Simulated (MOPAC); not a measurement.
Input file for MOPAC: PM6 on C2H3N (SMILES CC#N), a point of a bond scan (R = 1.309 Å).

```
PM6 1SCF PRECISE CHARGE=0 THREADS=1
C2H3N

C     -1.17369403 1     0.01011984 1    -0.01999254 1
C      0.13502673 1    -0.00116423 1     0.00230003 1
N      1.28416536 1    -0.01107235 1     0.02187429 1
H     -1.54391131 1    -0.74150014 1    -0.71755971 1
H     -1.56810199 1    -0.20775440 1     0.97276452 1
H     -1.53551495 1     0.98932653 1    -0.33437015 1
```

Output:

```
*******************************************************************************
 **                                                                           **
 **                              MOPAC v23.2.5                                **
 **                                                                           **
 *******************************************************************************
 ** MOPAC's Digital Object Identifier: https://doi.org/10.5281/zenodo.6511958 **
 **                                                                           **
 ** Please cite the open-source release paper for use of this MOPAC version:  **
 ** J. E. Moussa and J. J. P. Stewart (2026)                                  **
 ** MOPAC: An open-source semiempirical molecular orbital program             **
 ** J. Open Source Softw., 11(119), 8025, https://doi.org/10.21105/joss.08025 **
 *******************************************************************************

                              PM6 CALCULATION RESULTS

 *******************************************************************************
 *  PM6        - The PM6 Hamiltonian to be used
 *
 *
 *
 *                 CHARGE ON SYSTEM = 0
 *
 *
 *
 *  PRECISE    - TIGHTER CRITERIA TO BE USED
 *  1SCF       - DO 1 SCF AND THEN STOP
 *  THREADS=1  - MULTI-THREADING NOT USED
 *  T=         - A TIME OF 172800.0 SECONDS REQUESTED
 *  DUMP=N     - RESTART FILE WRITTEN EVERY 7200.0 SECONDS REQUESTED
 *******************************************************************************
PM6 1SCF PRECISE CHARGE=0 THREADS=1
 C2H3N

   ATOM   CHEMICAL          X               Y               Z
  NUMBER   SYMBOL      (ANGSTROMS)     (ANGSTROMS)     (ANGSTROMS)

     1       C         -1.17369403  *   0.01011984  *  -0.01999254  *
     2       C          0.13502673  *  -0.00116423  *   0.00230003  *
     3       N          1.28416536  *  -0.01107235  *   0.02187429  *
     4       H         -1.54391131  *  -0.74150014  *  -0.71755971  *
     5       H         -1.56810199  *  -0.20775440  *   0.97276452  *
     6       H         -1.53551495  *   0.98932653  *  -0.33437015  *



          CARTESIAN COORDINATES

    NO.       ATOM           X           Y           Z

     1         C         -1.1737      0.0101     -0.0200
     2         C          0.1350     -0.0012      0.0023
     3         N          1.2842     -0.0111      0.0219
     4         H         -1.5439     -0.7415     -0.7176
     5         H         -1.5681     -0.2078      0.9728
     6         H         -1.5355      0.9893     -0.3344

 General Reference for PM6:
 "Optimization of Parameters for Semiempirical Methods V: Modification of NDDO Approximations
 and Application to 70 Elements", J. J. P. Stewart, J. Mol. Mod., 13, 1173-1213 (2007)
 URL: https://link.springer.com/article/10.1007/s00894-007-0233-4

           Empirical Formula: C2 H3 N  =     6 atoms



      MOLECULAR POINT GROUP   :   C3v


      RHF CALCULATION, NO. OF DOUBLY OCCUPIED LEVELS = 8


 -------------------------------------------------------------------------------
 PM6 1SCF PRECISE CHARGE=0 THREADS=1
 C2H3N



     1SCF WAS SPECIFIED, SO BFGS WAS NOT USED
     SCF FIELD WAS ACHIEVED


                              PM6 CALCULATION
                                                       MOPAC v23.2.5 Linux




          FINAL HEAT OF FORMATION =         34.92999 KCAL/MOL =     146.14708 KJ/MOL


          COSMO AREA              =         79.60 SQUARE ANGSTROMS
          COSMO VOLUME            =         61.18 CUBIC ANGSTROMS

          IONIZATION POTENTIAL    =         12.618566 EV
          HOMO LUMO ENERGIES (EV) =        -12.619  1.371
          NO. OF FILLED LEVELS    =          8
          MOLECULAR WEIGHT        =         41.0524         POINT GROUP:  C3v

          MOLECULAR DIMENSIONS (Angstroms)

            Atom       Atom       Distance
            H     5    N     3     3.01302
            H     6    H     4     1.77276
            N     3    H     4     1.44396


          SCF CALCULATIONS        =          1





   ATOM   CHEMICAL          X               Y               Z
  NUMBER   SYMBOL      (ANGSTROMS)     (ANGSTROMS)     (ANGSTROMS)

     1       C         -1.17369403  *   0.01011984  *  -0.01999254  *
     2       C          0.13502673  *  -0.00116423  *   0.00230003  *
     3       N          1.28416536  *  -0.01107235  *   0.02187429  *
     4       H         -1.54391131  *  -0.74150014  *  -0.71755971  *
     5       H         -1.56810199  *  -0.20775440  *   0.97276452  *
     6       H         -1.53551495  *   0.98932653  *  -0.33437015  *

                             CARTESIAN COORDINATES

   1    C       -1.173694030     0.010119840    -0.019992540
   2    C        0.135026730    -0.001164230     0.002300030
   3    N        1.284165360    -0.011072350     0.021874290
   4    H       -1.543911310    -0.741500140    -0.717559710
   5    H       -1.568101990    -0.207754400     0.972764520
   6    H       -1.535514950     0.989326530    -0.334370150


           Empirical Formula: C2 H3 N  =     6 atoms



      MOLECULAR POINT GROUP   :   C3v


                  EIGENVALUES
 -32.19676 -28.36412 -18.15621 -16.50586 -16.50586 -12.73711 -12.61857 -12.61857
   1.37087   1.37087   3.70324   4.63070   4.63070   5.13626   5.98073


              NET ATOMIC CHARGES AND DIPOLE CONTRIBUTIONS

  ATOM NO.   TYPE          CHARGE      No. of ELECS.   s-Pop       p-Pop
    1          C          -0.509350        4.5094     1.04605     3.46330
    2          C           0.125644        3.8744     1.08055     2.79381
    3          N          -0.239412        5.2394     1.80849     3.43092
    4          H           0.207706        0.7923     0.79229
    5          H           0.207706        0.7923     0.79229
    6          H           0.207706        0.7923     0.79229
 DIPOLE           X         Y         Z       TOTAL
 POINT-CHG.    -3.160     0.027    -0.054     3.161
 HYBRID        -0.691     0.006    -0.012     0.691
 SUM           -3.852     0.033    -0.066     3.852


          ATOMIC ORBITAL ELECTRON POPULATIONS

     Atom    s        px        py        pz
    1  C   1.04605   1.04576   1.20879   1.20875
    2  C   1.08055   0.93235   0.93073   0.93073
    3  N   1.80849   1.21763   1.10663   1.10666
    4  H   0.79229
    5  H   0.79229
    6  H   0.79229

 **********************
 *                    *
 * JOB ENDED NORMALLY *
 *                    *
 **********************




 == MOPAC DONE ==
```

The run finished.

Cost: around 0.03 core-seconds (rough).
